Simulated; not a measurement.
Spectroscopic constants of Li2, closed-shell singlet (the spin of the measured ground state).

Constants: fifth-degree fit in 1/R to seven points, most abundant isotopes. In def2 and cc sets the state is the lowest found near the PBE0 minimum, followed along R. The singlet is held restricted.

Correlated levels freeze the inner cores; with def2 sets outer-core shells near the valence are correlated too. CBS: X⁻³ extrapolation of the correlation energy, Hartree–Fock from the larger set.

Codes used: unnamed code (Gaussian basis) for Hartree–Fock, density functionals and correlated methods. Each number belongs to the level named beside it.

Doubts at one or more of the structures used: a restricted determinant that unrestricted orbitals would lower (CCSD(T)/aug-cc-pVTZ, CCSD(T)/def2-TZVPP, CCSD(T)/aug-cc-pVQZ, CCSD(T)/def2-QZVPP, CCSD(T)/aug-cc-pV5Z, CCSD(T)/CBS(aug-cc-pVQZ, aug-cc-pV5Z)).

Quantity: ω_e, from seven points a level.

Costs are ratios of core time to PBE/def2-TZVPP (roughly 2.8 s), for whole runs (searches for the state included, and forces where a run took them) on one shared machine, so rough; each error counts from the measured 351.41 cm⁻¹ [Irikura, J. Phys. Chem. Ref. Data 36, 389 (2007)].

A star marks coupled-cluster runs past 200 virtual orbitals, where the program's memory plan changes under this machine's limit, so their costs aren't comparable with smaller runs.

```json
[
 {"level": "BHLYP/def2-TZVPP", "basis functions": "38", "cost": "×1"},
 {"level": "PBE/def2-TZVPP", "basis functions": "38", "cost": "×1"},
 {"level": "B3LYP/def2-TZVPP", "basis functions": "38", "cost": "×1"},
 {"level": "CAM-B3LYP/def2-TZVPP", "basis functions": "38", "cost": "×1"},
 {"level": "CCSD(T)/def2-TZVPP", "basis functions": "38", "cost": "×1"},
 {"level": "r2SCAN/def2-TZVPP", "basis functions": "38", "cost": "×2"},
 {"level": "CCSD(T)/def2-QZVPP", "basis functions": "70", "cost": "×2"},
 {"level": "wB97M-V/def2-TZVPP", "basis functions": "38", "cost": "×3"},
 {"level": "CCSD(T)/aug-cc-pVTZ", "basis functions": "92", "cost": "×3"},
 {"level": "CCSD(T)/aug-cc-pVQZ", "basis functions": "160", "cost": "×10"},
 {"level": "CCSD(T)/aug-cc-pV5Z", "basis functions": "254", "cost": "×100*"},
 {"level": "CCSD(T)/CBS(aug-cc-pVQZ, aug-cc-pV5Z)", "basis functions": "-", "cost": "×100*"}
]
```

**Question.** What does the step from CCSD(T)/aug-cc-pVTZ to CCSD(T)/aug-cc-pVQZ cost and buy?

**Answer.** 92 to 160 functions, cost ×5 (rough); the error goes from -7 to -5 cm⁻¹.

Each error (cm⁻¹): BHLYP/def2-TZVPP -3; PBE/def2-TZVPP -22; B3LYP/def2-TZVPP -11; CAM-B3LYP/def2-TZVPP 4; CCSD(T)/def2-TZVPP -11; r2SCAN/def2-TZVPP -19; CCSD(T)/def2-QZVPP -2; wB97M-V/def2-TZVPP 20; CCSD(T)/aug-cc-pVTZ -7; CCSD(T)/aug-cc-pVQZ -5; CCSD(T)/aug-cc-pV5Z -5; CCSD(T)/CBS(aug-cc-pVQZ, aug-cc-pV5Z) -5.

The program is a quantum-chemistry and plane-wave code.
